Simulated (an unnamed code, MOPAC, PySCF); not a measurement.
**Ladder of methods for the band gap of zinc-blende AlN (metastable phase)**

Reference value: 5.34 eV (measured, temperature not stated, not corrected to a static lattice; as tabulated in Deguchi et al. (2016), arXiv:1512.06930).

| level (code) | value (eV) | cell (Å³/atom) |
|---|---|---|
| PM3 semi-empirical Hartree-Fock (MOPAC) | 6.54 | 10.50 |
| LDA (unnamed code) | (withheld) | 10.50 |
| BLYP (unnamed code) | 3.68 (indirect) | 10.50 |
| PBE (unnamed code) | (withheld) | 10.50 |
| PBEsol (unnamed code) | 3.19 (indirect) | 10.50 |
| PBEsol-D3(BJ) (unnamed code) | 3.20 (indirect) | 10.31 |
| r²SCAN (unnamed code) | (withheld) | 10.50 |
| r²SCAN+rVV10 (unnamed code) | 3.90 (indirect) | 10.39 |
| HSE06-D3(BJ) (unnamed code) | (withheld) | 10.16 |
| r²SCAN0 (unnamed code) | 5.69 (indirect) | 10.50 |
| Hartree–Fock (unnamed code) | 12.04 (indirect) | 10.50 |
| G0W0@PBE (PySCF) | 5.05 ± 0.09 | 10.50 |

Task: Some entries are withheld; supply them.

Result: 
- LDA (unnamed code), value (eV): 3.24 (indirect)
- PBE (unnamed code), value (eV): 3.32 (indirect)
- r²SCAN (unnamed code), value (eV): 3.93 (indirect)
- HSE06-D3(BJ) (unnamed code), value (eV): 4.58 (indirect)

Differences against the reference: PM3 semi-empirical Hartree-Fock (MOPAC) +1.20 eV, LDA -2.10 eV, BLYP -1.66 eV, PBE -2.02 eV, PBEsol -2.15 eV, PBEsol-D3(BJ) -2.14 eV, r²SCAN -1.41 eV, r²SCAN+rVV10 -1.44 eV, HSE06-D3(BJ) -0.76 eV, r²SCAN0 +0.35 eV, Hartree–Fock +6.70 eV, G0W0@PBE -0.29 eV.

Leaving aside PM3 semi-empirical Hartree-Fock (MOPAC) (doubt noted below): Once the reference is moved by up to 0.37 eV (a margin picked here for doubts on the reference and the settings, and for temperature and zero-point motion) and values within 0.03 eV count as equal, the nearest can be G0W0@PBE (-0.29 eV) or r²SCAN0 (+0.35 eV). Farthest off among them: Hartree–Fock (+6.70 eV).

Semilocal Kohn–Sham gaps run low as a rule, and all computed gaps are for a static lattice, while measured ones hold electron–phonon shifts unless said otherwise.  A ± on a computed value is a rough bar: the spread of its extrapolation, a floor set from checks against published values, or a statistical error. PM3 semi-empirical Hartree-Fock (MOPAC): the gap is read on the k mesh or supercell of the run alone and can be too large. PM3 semi-empirical Hartree-Fock (MOPAC): the method was fitted mainly to molecules. PM3 semi-empirical Hartree-Fock (MOPAC): gaps of these semi-empirical methods are Hartree–Fock-like level differences, and their formation enthalpies are fitted 298 K values. Values are at the measured cell; PBEsol-D3(BJ) at the level's own relaxed cell; r²SCAN+rVV10 at the level's own relaxed cell; HSE06-D3(BJ) at the level's own equilibrium cell. Cutoffs and k meshes differ between the levels. The unnamed code's density-functional and Hartree–Fock values are scalar-relativistic unless marked +SOC, with PAW data made under PBE.

Differences are worked out from the printed values.
